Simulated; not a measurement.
# H₂F (doublet): correlated methods under varied settings at distance H1–H2 along a hydrogen transfer = 0.782 Å

What do other methods and options give for H₂F (doublet) at this geometry, and how long do they take?

Method: the settings change from run to run; program: unnamed code, Gaussian basis.

3 further runs of the same task are left out: 3 that didn't finish.

## Step 1: What is computed

The geometry derives from fragments relaxed apart (PBE0/def2-TZVP) and kept rigid, so it is no stationary point. A hydrogen atom is moved between rigid fragments.

3 atoms, charge 0, spin multiplicity 2.

Atoms are counted from 1 here; the program's logs count them from 0.

Bond lengths: H1–H2 0.782 Å, H2–F3 1.119 Å. Angles: H1–H2–F3 180.0°.

Coordinates:

```xyz
3
FH2
H     0.00000    0.00000   -0.89433
H     0.00000    0.00000   -0.11233
F     0.00000    0.00000    1.00667
```

## Step 2: BCCD on ROHF/6-31G

in.yaml reads:

```yaml
crystal:
  periodic: [false, false, false]
  atoms:
    - {symbol: H, position_ang: [0.000000, 0.000000, -0.894333]}
    - {symbol: H, position_ang: [0.000000, 0.000000, -0.112333]}
    - {symbol: F, position_ang: [0.000000, 0.000000, 1.006667]}
basis:
  gaussian: {orbitals: 6-31G}
magnetization: {spin_polarized: false, initial_magnetization: 1}
correlation: {method: bccd, electrons: outside_noble_gas}
accuracy: high
output: {forces: true}
```

On the command line:

```
> dft run in.yaml --threads 1 --pin off --events-out ev --progress --plain --max-ram 2393MiB
```

Output (excerpt; [...] marks lines left out):

```text
Functional definition: HF
  name "HF"
  cite "Fock, Z. Phys. 61, 126 (1930) doi:10.1007/BF01340294"
  parent pbe
[...]
220 factors; integrals over basis functions are off by at most 1.2e-8 eV
[...]
mean field -2732.73177751 eV, -100.4260405114 hartree, gradient 1.4e-8 eV, S^2 0.750000; 5 other end points of the search recorded, 0 dependent functions left out
[...]
determinant -2732.73177751 eV, -100.4260405114 hartree, with singles and doubles -2736.69715400 eV, -100.5717654096 hartree
determinant -2731.17496951 eV, -100.3688288727 hartree, with singles and doubles -2734.12039995 eV, -100.4770714447 hartree
1 core orbitals not correlated: weight in the atoms' cores, before any rotation towards them, 1.000 or more for the frozen orbitals, at most 0.000 for the correlated occupied ones
reference -2732.73177751 eV, -100.4260405114 hartree; 5, 4 occupied and 7, 8 virtual orbitals, 220 factors
second order -3.51031465 eV of doubles, -0.19207045 eV of singles
cycle   1  -3.96560169 eV  change   -2.3e-4 eV  update   8.0e-3
[...]
cycle  17  -3.96466915 eV  change   8.9e-10 eV  update  4.1e-10
[...]
Total energy: -2736.69644667 eV, -100.5717394155 hartree
Atom 0 at     0.000000     0.000000    -0.894333 Å, force    -0.000000    -0.000000    -3.037859 eV/Å
Atom 1 at     0.000000     0.000000    -0.112333 Å, force    -0.000000    -0.000000     1.740065 eV/Å
Atom 2 at     0.000000     0.000000     1.006667 Å, force     0.000000     0.000000     1.297794 eV/Å
Dipole moment:     0.000000     0.000000    -0.346325 e Å
```

Wall time 0.3 s (1 thread of Intel Xeon 6975P-C, shared host).

From the report: correlation -3.9647 eV; largest double amplitude 0.07.

## Step 3: CCSD on ROHF/x2c-TZVPPall

in.yaml, as its differences from that of step 2:

```diff
@@ -7,6 +7,5 @@
 basis:
-  gaussian: {orbitals: 6-31G}
+  gaussian: {orbitals: x2c-TZVPPall}
 magnetization: {spin_polarized: false, initial_magnetization: 1}
-correlation: {method: bccd, electrons: outside_noble_gas}
-accuracy: high
-output: {forces: true}
+correlation: {method: ccsd, electrons: all}
+scf: {lower_state_search: off}
```

The command is unchanged.

Output (excerpt; [...] marks lines left out):

```text
Functional definition: HF
  name "HF"
  cite "Fock, Z. Phys. 61, 126 (1930) doi:10.1007/BF01340294"
  parent pbe
[...]
356 factors; integrals over basis functions are off by at most 1.3e-3 eV
[...]
mean field -2736.91595320 eV, -100.5798061318 hartree, gradient 1.9e-6 eV, S^2 0.750000; 0 other end points of the search recorded, 0 dependent functions left out
reference -2736.91595320 eV, -100.5798061318 hartree; 6, 5 occupied and 53, 54 virtual orbitals, 356 factors
second order -8.34162083 eV of doubles, -0.21664119 eV of singles
cycle   1  -8.47033579 eV  change    9.6e-2 eV  update   5.3e-2
[...]
cycle   9  -8.69006467 eV  change    2.1e-6 eV  update   1.3e-5
Total energy: -2745.60601787 eV, -100.8991601181 hartree
Relativity: scalar
Checks for a lower state left out: stability, starts, cluster_reference, orbital_swaps, neighbouring_geometries, increment
```

It took 0.6 s on 1 thread of Intel Xeon 6975P-C, shared host.

From the report: correlation -8.6901 eV; T1 0.019; largest double amplitude 0.06.

## Step 4: MRCISD+Q(1,7)/def2-SVP

in.yaml, as its differences from that of step 3:

```diff
@@ -7,5 +7,5 @@
 basis:
-  gaussian: {orbitals: x2c-TZVPPall}
+  gaussian: {orbitals: def2-SVP}
 magnetization: {spin_polarized: false, initial_magnetization: 1}
-correlation: {method: ccsd, electrons: all}
+correlation: {method: fic_mrcisd_q, electrons: outside_noble_gas, active_space: {window: {electrons: 1, orbitals: 7}}}
 scf: {lower_state_search: off}
```

The command is unchanged.

Output (excerpt; [...] marks lines left out):

```text
Functional definition: HF
  name "HF"
  cite "Fock, Z. Phys. 61, 126 (1930) doi:10.1007/BF01340294"
  parent pbe
[...]
230 factors; integrals over basis functions are off by at most 1.1e-3 eV
[...]
mean field -2730.92389108 eV, -100.3596019106 hartree, gradient 1.3e-6 eV, S^2 0.750000; 0 other end points of the search recorded, 0 dependent functions left out
reference -2730.92389108 eV, -100.3596019106 hartree; 6, 5 occupied and 18, 19 virtual orbitals, 230 factors
state -2730.92389108 eV, -100.3596019106 hartree
contracted CI cycle   1: correlation 0.00000000 eV, 0.0000000000 hartree, residual 2.88e1 eV
contracted CI cycle   2: correlation -5.74768884 eV, -0.2112236690 hartree, residual 4.15e0 eV
contracted CI cycle   3: correlation -5.92740238 eV, -0.2178280196 hartree, residual 1.09e0 eV
contracted CI cycle   4: correlation -5.94027755 eV, -0.2183011734 hartree, residual 2.61e-1 eV
contracted CI cycle   5: correlation -5.94099173 eV, -0.2183274193 hartree, residual 6.55e-2 eV
contracted CI cycle   6: correlation -5.94105370 eV, -0.2183296965 hartree, residual 1.97e-2 eV
contracted CI cycle   7: correlation -5.94106029 eV, -0.2183299386 hartree, residual 7.85e-3 eV
contracted CI cycle   8: correlation -5.94106107 eV, -0.2183299672 hartree, residual 2.25e-3 eV
contracted CI cycle   9: correlation -5.94106113 eV, -0.2183299694 hartree, residual 5.19e-4 eV
state -2730.92389108 eV, -100.3596019106 hartree; corrected -2737.18816214 eV, -100.5898096258 hartree
WARN: 6 active orbitals are nearly empty or full. The corrections depend on them more than the energy does, and are more stable in an active space without them
Total energy: -2737.18816214 eV, -100.5898096258 hartree
Checks for a lower state left out: stability, starts, cluster_reference, orbital_swaps, neighbouring_geometries, increment
```

Wall time 0.66 s (1 thread of Intel Xeon 6975P-C, shared host).

From the report: 5 determinants; active occupations 1.00, 0.00, 0.00, 0.00, 0.00, 0.00, 0.00. The report marks this result as in doubt.

## Step 5: The runs in one table

Where basis and cores are those of an earlier FCI/6-31G run (-2736.7436 eV), and the state is the same kind, the miss against it is given. † marks a result that the program doubts.

```
                    level         correlated  functions  energy (eV)  from FCI (meV)    time
       BCCD on ROHF/6-31G  outside noble gas         13   -2736.6964            47.1   0.3 s
CCSD on ROHF/x2c-TZVPPall                all         59   -2745.6060                   0.6 s
 MRCISD+Q(1,7)/def2-SVP †  outside noble gas         24   -2737.1882                  0.66 s
```

## Step 6: Results

| quantity | value |
| --- | --- |
| runs | 3 |
| quickest | BCCD on ROHF/6-31G, 0.3 s |
| slowest | MRCISD+Q(1,7)/def2-SVP †, 0.66 s |

Total energies in different bases, with other cores or another treatment of relativity can't be set against each other. MRCISD+Q(1,7)/def2-SVP † took 2 times as long as BCCD on ROHF/6-31G; the jobs differ in more than the method.
